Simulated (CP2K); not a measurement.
# OCS (SMILES O=C=S): GFN2-xTB

Aim: the vertical ionisation energy of OCS at GFN2-xTB, from 2 runs. 

The calculation is run with CP2K 2026.2.

2 further runs of the same task are left out: 2 set aside as unsound or not needed.

**Experimental background.**

Microwave absorption spectroscopy gives ground-state bond lengths of $116 \pm 2$ pm for O–C and $156 \pm 3$ pm for C–S, quoted from earlier work [4]. These margins are unusually wide for microwave work on so small a molecule.

Laser-induced electron diffraction images the molecule within femtoseconds of ionization. For a cold beam of nearly pure ground-state OCS, a fit of scattering theory to the data gives $115 \pm 3$ pm for O–C and $155 \pm 4$ pm for C–S [4]. Both agree with the microwave values within the uncertainties. Freeing the O–S distance in the fit gives 270 pm, which the source takes as a linear molecule without sign of stretching [4].

Infrared spectroscopy of ices gives band positions for OCS in condensed surroundings. The C–O stretch lies at $2049\ \mathrm{cm^{-1}}$ in solid OCS on compact amorphous solid water at 10 K [2], and near $2040\ \mathrm{cm^{-1}}$ for OCS formed in irradiated CO:H$_2$S ice at 6 and 25 K [3]. In irradiated $^{13}$C$^{18}$O:CS$_2$ ice at 7 K, $^{18}$O$^{13}$CS is clearly identified at $1955\ \mathrm{cm^{-1}}$, whereas the $^{18}$OCS feature at $2009\ \mathrm{cm^{-1}}$ overlaps with C$_3$S$_2$ bands [3]. A band at $860\ \mathrm{cm^{-1}}$, seen when OCS and H atoms are codeposited on the water ice at 10 K, is assigned to the C–S stretch [2]. A harmonic calculation on the free molecule should place the C–O stretch higher, because anharmonicity lowers the fundamental by roughly $30\ \mathrm{cm^{-1}}$ and the ice lowers it further.

Infrared measurements in liquid argon give complexation enthalpies, from which energies for the isolated tetrel-bonded complexes are derived with large computed solvation, thermal and zero-point corrections: $-14.1 \pm 0.9$ kJ/mol with trimethylamine and $-13.6 \pm 1.2$ kJ/mol with dimethyl ether [1]. The difference lies within the uncertainties.

The experimental dipole moment, quoted from earlier work, is 0.715 D, described as pointing from O to S [1].

Sources

[1] "A Combined Experimental/Quantum-Chemical Study of Tetrel, Pnictogen, and Chalcogen Bonds of Linear Triatomic Molecules" (2021, doi:10.3390/molecules26226767)
[2] "Successive H-atom addition to solid OCS on compact amorphous solid water" (2021, arXiv:2109.02296)
[3] "Ice origins of OCS and chemistry of CS2-bearing ice mantles" (2024, arXiv:2410.07736)
[4] "Atomic-resolution imaging of carbonyl sulfide by laser-induced electron diffraction" (2019, arXiv:1905.03541)

This is context; the session makes no direct comparison.

**1. Starting point**

OCS has 3 atoms, charge 0, and is taken as a singlet. SMILES: `O=C=S`. The shape is that of a GFN2-xTB optimisation.

Bond lengths: O1–C2 1.154 Å, C2–S3 1.538 Å. Angles: O1–C2–S3 179.7°.

**2. Energy and forces at GFN2-xTB**

mol.inp reads:

```
&GLOBAL
    PROJECT mol
    RUN_TYPE ENERGY_FORCE
    PRINT_LEVEL MEDIUM
&END GLOBAL
&FORCE_EVAL
    METHOD QUICKSTEP
    &DFT
        CHARGE 0
        MULTIPLICITY 1
        &QS
            METHOD XTB
            EPS_DEFAULT 1.0E-10
            &XTB
                GFN_TYPE TBLITE
                &TBLITE
                    METHOD GFN2
                &END TBLITE
                CHECK_ATOMIC_CHARGES F
            &END XTB
        &END QS
        &POISSON
            PERIODIC NONE
            POISSON_SOLVER ANALYTIC
        &END POISSON
        &SCF
            SCF_GUESS ATOMIC
            EPS_SCF 1.0E-06
            MAX_SCF 150
            ADDED_MOS 2
            &DIAGONALIZATION
                ALGORITHM STANDARD
            &END DIAGONALIZATION
            &MIXING
                METHOD DIRECT_P_MIXING
                ALPHA 0.4
            &END MIXING
            &SMEAR ON
                METHOD FERMI_DIRAC
                ELECTRONIC_TEMPERATURE [K] 300
            &END SMEAR
        &END SCF
        &PRINT
            &MOMENTS
                PERIODIC F
                REFERENCE COM
                MAX_MOMENT 1
            &END MOMENTS
            &MO ON
                ENERGIES T
                OCCUPATION_NUMBERS T
                NDIGITS 6
                &EACH
                    QS_SCF 0
                &END EACH
                ADD_LAST NUMERIC
            &END MO
            &HIRSHFELD OFF
            &END HIRSHFELD
        &END PRINT
    &END DFT
    &SUBSYS
        &CELL
            ABC [angstrom] 17.9 17.4 17.2
            PERIODIC NONE
        &END CELL
        &COORD
            UNIT bohr
            O      1.7341828     1.2900782     1.0952097
            C      0.1752532     0.1252888     0.1102655
            S     -1.9094360    -1.4153671    -1.2054752
        &END COORD
        &TOPOLOGY
            &CENTER_COORDINATES
            &END CENTER_COORDINATES
        &END TOPOLOGY
    &END SUBSYS
    &PRINT
        &FORCES ON
        &END FORCES
    &END PRINT
&END FORCE_EVAL
```

Launch:

```bash
$ OMP_NUM_THREADS=1 cp2k.psmp -i mol.inp -o mol.out
```

Standard output:

```text
CP2K| version string:                                       CP2K version 2026.2
 CP2K| Input file name                                                   mol.inp

 GLOBAL| Basis set file name                                           BASIS_SET
 GLOBAL| Potential file name                                           POTENTIAL
 GLOBAL| Coordinate file name                                      __STD_INPUT__
 GLOBAL| Method name                                                        CP2K
 GLOBAL| Project name                                                        mol
 GLOBAL| Run type                                                   ENERGY_FORCE
 GLOBAL| FFT library                                                       FFTW3
 GLOBAL| Diagonalization library                                       ScaLAPACK
 GLOBAL| Global print level                                               MEDIUM
 GLOBAL| Total number of message passing processes                             1
 GLOBAL| Number of threads for this process                                    1
 GLOBAL| CPU model name                                                  UNKNOWN

 CELL| Volume [angstrom^3]:                                          5357.112000
 CELL| Vector a [angstrom]:      17.900     0.000     0.000   |a| =    17.900000
 CELL| Vector b [angstrom]:       0.000    17.400     0.000   |b| =    17.400000
 CELL| Vector c [angstrom]:       0.000     0.000    17.200   |c| =    17.200000
 CELL| Angle (b,c), alpha [degree]:                                    90.000000
 CELL| Angle (a,c), beta  [degree]:                                    90.000000
 CELL| Angle (a,b), gamma [degree]:                                    90.000000
 CELL| Numerically orthorhombic:                                             YES
 CELL| Periodicity                                                          NONE

 GENERATE|  Preliminary Number of Bonds generated:                             0
 GENERATE|  Achieved consistency in connectivity generation.

                  #####   #####        #     #   #     #       #
                 #     # #     #      #    ##### #     #   # #####  ####
                 #     # #           #       #   ###   #       #   #    #
                 #     #  #####     #        #   #  #  #   #   #   ######
                 #   # #       #   #         #   #   # #   #   #   #
                 #    #  #     #  #          #   #  #  # # #   #    #   #
                  #### #  #####  #           #   ###   ##  #   #     ###

                                   GFN2-xTB
                                 Version 0.0

[... 24 lines left out ...]
 xTB| tblite SCC mixer min weight:                                     1.000E+00
 xTB| tblite SCC mixer max weight:                                     1.000E+05
 xTB| tblite SCC mixer weight factor:                                  1.000E-02
[... 117 lines left out ...]
  Step     Update method      Time    Convergence         Total energy    Change
[... 15 lines left out ...]
  *** SCF run converged in    13 steps ***

  Core Hamiltonian energy:                                     -9.57495551510742
  Repulsive potential energy:                                   0.10518444710772
  Electrostatic energy:                                         0.01766167613634
  Self-consistent dispersion energy:                           -0.00118109020358
  Non-self consistent dispersion energy:                       -0.00000000620295
  Correction for halogen bonding:                               0.00000000000000
  Electronic entropic energy:                                  -0.00000000000000
  Fermi energy:                                                -0.31144457570619

  Total energy:                                                -9.45329048826988
  Total energy (extrapolated to T->0):                         -9.45329048826988

 MULLIKEN POPULATION ANALYSIS

  # Atom   Element   Kind        Atomic population                    Net charge
       1     O          1                 6.194762                     -0.194762
       2     C          2                 3.711093                      0.288907
       3     S          3                 6.094146                     -0.094146
 # Total charge                          16.000000                     -0.000000

 TB_DIPOLE| Dipole type                                             non-periodic
 TB_DIPOLE| Ref. Point [Bohr]      16.47840807      16.11643827      15.97708186
 TB_DIPOLE| Moment [a.u.]          -0.10735468      -0.08180981      -0.06795771
 TB_DIPOLE| Moment [Debye]         -0.27286834      -0.20793976      -0.17273126
 TB_DIPOLE| Derivative [a.u.]       0.00000000       0.00000000       0.00000000

 MO| EIGENVALUES AND OCCUPATION NUMBERS
 MO|
 MO|  Index      Eigenvalue [a.u.]        Eigenvalue [eV]             Occupation
 MO|      1              -0.789439             -21.481723               2.000000
 MO|      2              -0.762515             -20.749094               2.000000
 MO|      3              -0.646425             -17.590113               2.000000
[... 13 lines of this table left out ...]
 MO|     17               1.253838              34.118674               0.000000
 MO| Sum:                                                              16.000000
 MO| E(Fermi):           -0.311445 a.u.         -8.474838 eV
 MO| Band gap:            0.170315 a.u.          4.634498 eV

 ENERGY| Total FORCE_EVAL ( QS ) energy [hartree]             -9.453290488269884

 FORCES| Atomic forces [hartree/bohr]
 FORCES|   Atom     x               y               z               |f|
 FORCES|      1 -6.99034959E-05 -3.17653036E-04 -6.57951070E-05   3.31841749E-04
 FORCES|      2  1.79949125E-04  5.97463541E-04  1.51424360E-04   6.42085436E-04
 FORCES|      3 -1.10045629E-04 -2.79810504E-04 -8.56292529E-05   3.12628098E-04
 FORCES| Sum    -7.63413855E-17  1.04083409E-16 -3.48299948E-18
 FORCES| Total atomic force                                       1.29125886E-16

 MEMORY| Estimated peak process memory [MiB]                                 139

 -------------------------------------------------------------------------------
 ----                             MULTIGRID INFO                            ----
 -------------------------------------------------------------------------------
 total grid count     :           756              cutoff [a.u.]            1.00

 -------------------------------------------------------------------------------
 -                                                                             -
 -                                T I M I N G                                  -
 -                                                                             -
 -------------------------------------------------------------------------------
 SUBROUTINE                       CALLS  ASD         SELF TIME        TOTAL TIME
                                MAXIMUM       AVERAGE  MAXIMUM  AVERAGE  MAXIMUM
 CP2K                                 1  1.0    0.004    0.004    0.042    0.042
 qs_forces                            1  2.0    0.000    0.000    0.031    0.031
 qs_energies                          1  3.0    0.000    0.000    0.029    0.029
 scf_env_do_scf                       1  4.0    0.000    0.000    0.025    0.025
 scf_env_do_scf_inner_loop           13  5.0    0.003    0.003    0.025    0.025
 qs_scf_new_mos                      13  6.0    0.000    0.000    0.018    0.018
 cp_dbcsr_plus_fm_fm_t               15  7.9    0.000    0.000    0.012    0.012
 calculate_dm_sparse                 14  7.0    0.000    0.000    0.011    0.011
 dbcsr_multiply_generic              15  8.9    0.001    0.001    0.009    0.009
 qs_init_subsys                       1  2.0    0.001    0.001    0.005    0.005
 make_m2s                            30  9.9    0.000    0.000    0.004    0.004
 copy_dbcsr_to_fm                    27  7.4    0.000    0.000    0.004    0.004
 qs_diis_b_step                      12  7.0    0.000    0.000    0.003    0.003
 dbcsr_complete_redistribute         57  9.2    0.001    0.001    0.003    0.003
 rebuild_ks_matrix                   14  6.8    0.000    0.000    0.003    0.003
 -------------------------------------------------------------------------------

 -------------------------------------------------------------------------------
```

Wall time 0.44 s (1 thread of Arm Neoverse N1, shared host); peak memory 0.14 GiB.

[end of part 1 of 2]
